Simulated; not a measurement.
**CHAl (triplet): correlated methods under varied settings at distance Al1–H3 = 2.253 Å**

What do other methods and options give for CHAl (triplet) at this geometry, and how long do they take?

Computed with an electronic-structure code, Gaussian basis. Level: the settings change from run to run.

16 further runs of the same task are left out: 1 for a known fault of the program, 14 that didn't finish, 1 set aside as unsound or not needed.

## (1) What is computed

The geometry derives from a PBE0/def2-TZVP stationary point (not a proven minimum). One bond is set to the value named and the two fragments are kept rigid.

3 atoms, charge 0, spin multiplicity 3.

Atoms are counted from 1 here; the program's logs count them from 0.

Bond lengths: Al1–C2 1.916 Å.

## (2) NEVPT4(SD)(6,6)/STO-3G

Contents of in.yaml:

```yaml
crystal:
  periodic: [false, false, false]
  atoms:
    - {symbol: Al, position_ang: [0.000000, 0.000000, -0.112267]}
    - {symbol: C, position_ang: [0.000000, 0.000000, -2.028467]}
    - {symbol: H, position_ang: [0.000000, 0.000000, 2.140733]}
basis:
  gaussian: {orbitals: STO-3G, point_charges: [{charge: -0.50, position_ang: [4.851, 0.192, -0.236]}]}
magnetization: {spin_polarized: false, initial_magnetization: 2}
correlation: {method: fic_nevpt4_sd, electrons: valence, active_space: {window: {electrons: 6, orbitals: 6}}}
```

The run is started by

```
$ dft run in.yaml --threads 1 --pin off --events-out ev --progress --plain --max-ram 2393MiB
```

The program printed:

```text
Functional definition: HF
  name "HF"
  cite "Fock, Z. Phys. 61, 126 (1930) doi:10.1007/BF01340294"
  parent pbe
  exchange = exact_x
  correlation = 0
167 factors; integrals over basis functions are off by at most 8.2e-5 eV
mean field evaluation 1: about -7526.3289 eV, gradient 1.5e1 eV
mean field evaluation 2: about -7526.3393 eV, gradient 1.5e1 eV
mean field evaluation 4: about -7527.7021 eV, gradient 1.7e0 eV
mean field evaluation 8: about -7527.7166 eV, gradient 2.8e-2 eV
mean field evaluation 16: about -7525.3882 eV, gradient 9.9e-1 eV
mean field evaluation 32: about -7525.6285 eV, gradient 2.7e0 eV
mean field evaluation 64: about -7526.7732 eV, gradient 2.9e-2 eV
mean field -7527.71661296 eV, -276.6384830565 hartree, gradient 9.4e-7 eV, S^2 2.000000; 7 other end points of the search recorded, 0 dependent functions left out
reference -7527.71661296 eV, -276.6384830565 hartree; 11, 9 occupied and 4, 6 virtual orbitals, 167 factors
state -7530.24402288 eV, -276.7313636581 hartree
state -7530.24402288 eV, -276.7313636581 hartree; corrected -7531.30685577 eV, -276.7704220464 hartree
Total energy: -7531.30685577 eV, -276.7704220464 hartree
```

Run time: 2.1 s. Hardware: 1 thread of Arm Neoverse V1, shared host.

From the report: 400 determinants; active occupations 1.96, 1.56, 1.00, 0.99, 0.45, 0.04.

## (3) BCCD(T) on UHF/6-31G

Contents of in.yaml:

```yaml
crystal:
  periodic: [false, false, false]
  atoms:
    - {symbol: Al, position_ang: [0.000000, 0.000000, -0.112267]}
    - {symbol: C, position_ang: [0.000000, 0.000000, -2.028467]}
    - {symbol: H, position_ang: [0.000000, 0.000000, 2.140733]}
basis:
  gaussian: {orbitals: 6-31G}
magnetization: {spin_polarized: true, initial_magnetization: 2}
correlation: {method: bccd_t, electrons: outside_noble_gas}
output: {forces: true}
```

Launched as before.

The program printed (excerpt; [...] marks lines left out):

```text
Functional definition: HF
  name "HF"
  cite "Fock, Z. Phys. 61, 126 (1930) doi:10.1007/BF01340294"
  parent pbe
[...]
297 factors; integrals over basis functions are off by at most 1.1e-4 eV
[...]
mean field -7622.15963129 eV, -280.1091999647 hartree, gradient 3.2e-6 eV, S^2 2.883871; 9 other end points of the search recorded, 0 dependent functions left out
determinant -7622.15963129 eV, -280.1091999647 hartree, with singles and doubles -7624.76946878 eV, -280.2051097233 hartree
determinant -7621.47615146 eV, -280.0840825440 hartree, with singles and doubles -7624.01720484 eV, -280.1774645332 hartree
determinant -7621.27094670 eV, -280.0765414084 hartree, with singles and doubles -7624.50103485 eV, -280.1952449583 hartree
determinant -7622.15963129 eV, -280.1091999647 hartree, with singles and doubles -7624.81285250 eV, -280.2067040456 hartree
[...]
reference -7622.15963129 eV, -280.1091999647 hartree; 5, 3 occupied and 13, 15 virtual orbitals, 297 factors
second order -1.64081825 eV of doubles, -0.00000000 eV of singles
cycle   1  -2.68866803 eV  change   -3.5e-2 eV  update   7.5e-2
[...]
cycle  26  -2.61086667 eV  change    1.8e-7 eV  update   1.2e-7
perturbative correction -0.20943270 eV, -0.0076965099 hartree
WARN: the results are in doubt because among natural orbitals full CI differs from the method by -0.110 eV
[...]
Total energy: -7624.97993067 eV, -280.2128440552 hartree
Atom 0 at     0.000000     0.000000    -0.112267 Å, force    -0.000000     0.000000     3.241429 eV/Å
Atom 1 at     0.000000     0.000000    -2.028467 Å, force    -0.000000     0.000000    -1.822726 eV/Å
Atom 2 at     0.000000     0.000000     2.140733 Å, force    -0.000000    -0.000000    -1.418703 eV/Å
Dipole moment:     0.000000     0.000000     0.247134 e Å
In doubt: among natural orbitals full CI differs from the method by -0.110 eV
```

Wall time 1.8 s (1 thread of Arm Neoverse V1, shared host).

From the report: ⟨S²⟩ of the determinant 2.884 (pure triplet: 2.00); correlation -2.8203 eV; largest double amplitude 0.17. The determinant is far from a pure spin state, so its energy mixes those of several spin states (harmless only where they are near-degenerate, as at dissociation). The program marks this result as in doubt; its last lines say why.

## (4) CASCI(10,6)/6-31G

Contents of in.yaml:

```yaml
crystal:
  periodic: [false, false, false]
  atoms:
    - {symbol: Al, position_ang: [0.000000, 0.000000, -0.112267]}
    - {symbol: C, position_ang: [0.000000, 0.000000, -2.028467]}
    - {symbol: H, position_ang: [0.000000, 0.000000, 2.140733]}
basis:
  gaussian: {orbitals: 6-31G}
magnetization: {spin_polarized: false, initial_magnetization: 2}
correlation: {active_space: {window: {electrons: 10, orbitals: 6}, fixed_orbitals: true, states: [{multiplicity: 3, weights: [0.5, 0.5]}], root: 1}}
scf: {lower_state_search: off}
```

Launched as before.

The program printed:

```text
Functional definition: HF
  name "HF"
  cite "Fock, Z. Phys. 61, 126 (1930) doi:10.1007/BF01340294"
  parent pbe
  exchange = exact_x
  correlation = 0
these checks for a lower state are left out or cut short: stability, starts, cluster_reference, orbital_swaps, neighbouring_geometries, increment
502 factors; integrals over basis functions are off by at most 1.7e-7 eV
mean field evaluation 1: about -7620.5255 eV, gradient 8.4e0 eV
mean field evaluation 2: about -7620.5272 eV, gradient 8.4e0 eV
mean field evaluation 4: about -7621.0229 eV, gradient 8.9e-1 eV
mean field evaluation 8: about -7621.0296 eV, gradient 1.0e-3 eV
mean field -7621.02962112 eV, -280.0676728566 hartree, gradient 4.5e-6 eV, S^2 2.000000; 0 other end points of the search recorded, 0 dependent functions left out
reference -7621.02962112 eV, -280.0676728566 hartree; 11, 9 occupied and 13, 15 virtual orbitals, 502 factors
state -7621.02962112 eV, -280.0676728566 hartree
state -7619.14608579 eV, -279.9984542101 hartree
Total energy: -7619.14608579 eV, -279.9984542101 hartree
Checks for a lower state left out: stability, starts, cluster_reference, orbital_swaps, neighbouring_geometries, increment
```

Run time: 0.18 s. Hardware: 1 thread of Arm Neoverse V1, shared host.


## (5) MP2 on ROHF/6-31G

Contents of in.yaml:

```yaml
crystal:
  periodic: [false, false, false]
  atoms:
    - {symbol: Al, position_ang: [0.000000, 0.000000, -0.112267]}
    - {symbol: C, position_ang: [0.000000, 0.000000, -2.028467]}
    - {symbol: H, position_ang: [0.000000, 0.000000, 2.140733]}
basis:
  gaussian: {orbitals: 6-31G}
magnetization: {spin_polarized: false, initial_magnetization: 2}
correlation: {method: mp2, electrons: valence}
accuracy: high
output: {forces: true}
```

Same command.

The program printed (excerpt; [...] marks lines left out):

```text
Functional definition: HF
  name "HF"
  cite "Fock, Z. Phys. 61, 126 (1930) doi:10.1007/BF01340294"
  parent pbe
[...]
526 factors; integrals over basis functions are off by at most 2.6e-9 eV
[...]
mean field -7621.02962115 eV, -280.0676728579 hartree, gradient 3.7e-8 eV, S^2 2.000000; 7 other end points of the search recorded, 0 dependent functions left out
[...]
unrestricted determinant -7622.15973075 eV, -280.1092036196 hartree, S^2 2.8839
6 core orbitals not correlated: weight in the atoms' cores, before any rotation towards them, 1.000 or more for the frozen orbitals, at most 0.000 for the correlated occupied ones
reference -7621.02962115 eV, -280.0676728579 hartree; 5, 3 occupied and 13, 15 virtual orbitals, 526 factors
second order -2.69914250 eV of doubles, -0.03315565 eV of singles
[...]
Total energy: -7623.76191930 eV, -280.1680829630 hartree
Atom 0 at     0.000000     0.000000    -0.112267 Å, force    -0.000000     0.000000     3.380428 eV/Å
Atom 1 at     0.000000     0.000000    -2.028467 Å, force     0.000000    -0.000000    -0.984663 eV/Å
Atom 2 at     0.000000     0.000000     2.140733 Å, force     0.000000     0.000000    -2.395765 eV/Å
Dipole moment:     0.000000    -0.000000     0.315207 e Å
```

It took 0.66 s on 1 thread of Arm Neoverse V1, shared host.

## (6) MRCISD+Q(relaxed)(2,4)/STO-3G

in.yaml, as its differences from that of step 5:

```diff
@@ -7,6 +7,4 @@
 basis:
-  gaussian: {orbitals: 6-31G}
+  gaussian: {orbitals: STO-3G}
 magnetization: {spin_polarized: false, initial_magnetization: 2}
-correlation: {method: mp2, electrons: valence}
-accuracy: high
-output: {forces: true}
+correlation: {method: fic_mrcisd_q_relaxed, electrons: outside_noble_gas, active_space: {window: {electrons: 2, orbitals: 4}}}
```

Same command.

The program printed (excerpt; [...] marks lines left out):

```text
Functional definition: HF
  name "HF"
  cite "Fock, Z. Phys. 61, 126 (1930) doi:10.1007/BF01340294"
  parent pbe
[...]
167 factors; integrals over basis functions are off by at most 8.2e-5 eV
[...]
mean field -7527.61026615 eV, -276.6345748833 hartree, gradient 8.7e-7 eV, S^2 2.000000; 7 other end points of the search recorded, 0 dependent functions left out
reference -7527.61026615 eV, -276.6345748833 hartree; 11, 9 occupied and 4, 6 virtual orbitals, 167 factors
state -7527.65065934 eV, -276.6360593060 hartree
contracted CI cycle   1: correlation 0.00000000 eV, 0.0000000000 hartree, residual 8.07e0 eV
contracted CI cycle   2: correlation -2.64397186 eV, -0.0971641738 hartree, residual 3.13e0 eV
contracted CI cycle   3: correlation -3.07586269 eV, -0.1130358691 hartree, residual 1.70e0 eV
contracted CI cycle   4: correlation -3.18759700 eV, -0.1171420292 hartree, residual 8.92e-1 eV
[...]
contracted CI cycle   8: correlation -1.85631622 eV, -0.0682183629 hartree, residual 1.54e-1 eV
contracted CI cycle   9: correlation -1.85772976 eV, -0.0682703095 hartree, residual 1.09e-1 eV
contracted CI cycle  10: correlation -1.85838583 eV, -0.0682944194 hartree, residual 6.19e-2 eV
contracted CI cycle  11: correlation -1.85855531 eV, -0.0683006479 hartree, residual 2.73e-2 eV
contracted CI cycle  12: correlation -1.85858163 eV, -0.0683016150 hartree, residual 1.43e-2 eV
contracted CI cycle  13: correlation -1.85858821 eV, -0.0683018570 hartree, residual 5.46e-3 eV
contracted CI cycle  14: correlation -1.85858923 eV, -0.0683018946 hartree, residual 2.24e-3 eV
contracted CI cycle  15: correlation -1.85858943 eV, -0.0683019018 hartree, residual 1.08e-3 eV
state -7526.66794497 eV, -276.5999452191 hartree; corrected -7528.73808745 eV, -276.6760215519 hartree
state -7527.65065934 eV, -276.6360593060 hartree; corrected -7531.72757536 eV, -276.7858832061 hartree
Total energy: -7531.72757536 eV, -276.7858832061 hartree
```

Run time: 0.78 s. Hardware: 1 thread of Arm Neoverse V1, shared host.

From the report: 8 determinants; active occupations 1.00, 1.00, 0.00, 0.00.

## (7) CCSDT(Q) on UHF/STO-3G

Contents of in.yaml:

```yaml
crystal:
  periodic: [false, false, false]
  atoms:
    - {symbol: Al, position_ang: [0.000000, 0.000000, -0.112267]}
    - {symbol: C, position_ang: [0.000000, 0.000000, -2.028467]}
    - {symbol: H, position_ang: [0.000000, 0.000000, 2.140733]}
basis:
  gaussian: {orbitals: STO-3G}
magnetization: {spin_polarized: true, initial_magnetization: 2}
correlation: {method: ccsdt_q, electrons: outside_noble_gas}
scf: {omitted_lower_state_checks: [cluster_reference]}
```

Same command.

The program printed (excerpt; [...] marks lines left out):

```text
Functional definition: HF
  name "HF"
  cite "Fock, Z. Phys. 61, 126 (1930) doi:10.1007/BF01340294"
  parent pbe
[...]
238 factors; integrals over basis functions are off by at most 2.7e-8 eV
[...]
mean field -7529.55655016 eV, -276.7060995017 hartree, gradient 1.7e-6 eV, S^2 2.901621; 8 other end points of the search recorded, 0 dependent functions left out
6 core orbitals not correlated: weight in the atoms' cores, before any rotation towards them, 0.999 or more for the frozen orbitals, at most 0.000 for the correlated occupied ones
reference -7529.55655016 eV, -276.7060995017 hartree; 5, 3 occupied and 4, 6 virtual orbitals, 238 factors
second order -0.86442002 eV of doubles, -0.00000000 eV of singles
cycle   1  -1.15165368 eV  change   -2.9e-1 eV  update   7.7e-2
[...]
cycle   6  -1.87288445 eV  change   -1.8e-7 eV  update   4.8e-8
perturbative correction -0.01667076 eV, -0.0006126390 hartree
Total energy: -7531.44610536 eV, -276.7755393746 hartree
Checks for a lower state left out: cluster_reference
```

It took 2.5 s on 1 thread of Arm Neoverse V1, shared host.

From the report: ⟨S²⟩ of the determinant 2.902 (pure triplet: 2.00); correlation -1.8896 eV; T1 0.087; largest double amplitude 0.28. The determinant is far from a pure spin state, so its energy mixes those of several spin states (harmless only where they are near-degenerate, as at dissociation).

## (8) All runs side by side

Where basis and cores are those of an earlier FCI/6-31G run (-7625.1015 eV), and the state is the same kind, the miss against it is given. † marks a result that the program doubts.

```tsv
level	correlated	functions	energy (eV)	from FCI (meV)	time
NEVPT4(SD)(6,6)/STO-3G (beside a point charge)	valence	15	-7531.3069		2.1 s
BCCD(T) on UHF/6-31G †	outside noble gas	24	-7624.9799	121.6	1.8 s
CASCI(10,6)/6-31G (excited root 1 of an average)		24	-7619.1461		0.18 s
MP2 on ROHF/6-31G	valence	24	-7623.7619	1339.6	0.66 s
MRCISD+Q(relaxed)(2,4)/STO-3G	outside noble gas	15	-7531.7276		0.78 s
CCSDT(Q) on UHF/STO-3G	outside noble gas	15	-7531.4461		2.5 s
```

## (9) Summary of results

```
quantity                                                     value
    runs                                                         6
quickest  CASCI(10,6)/6-31G (excited root 1 of an average), 0.18 s
 slowest                             CCSDT(Q) on UHF/STO-3G, 2.5 s
```

**Reading.** Total energies in different bases, with other cores or another treatment of relativity can't be set against each other. CCSDT(Q) on UHF/STO-3G took 14 times as long as CASCI(10,6)/6-31G (excited root 1 of an average); the jobs differ in more than the method. Among the correlated runs with a miss given, it spans +122 to +1340 meV.
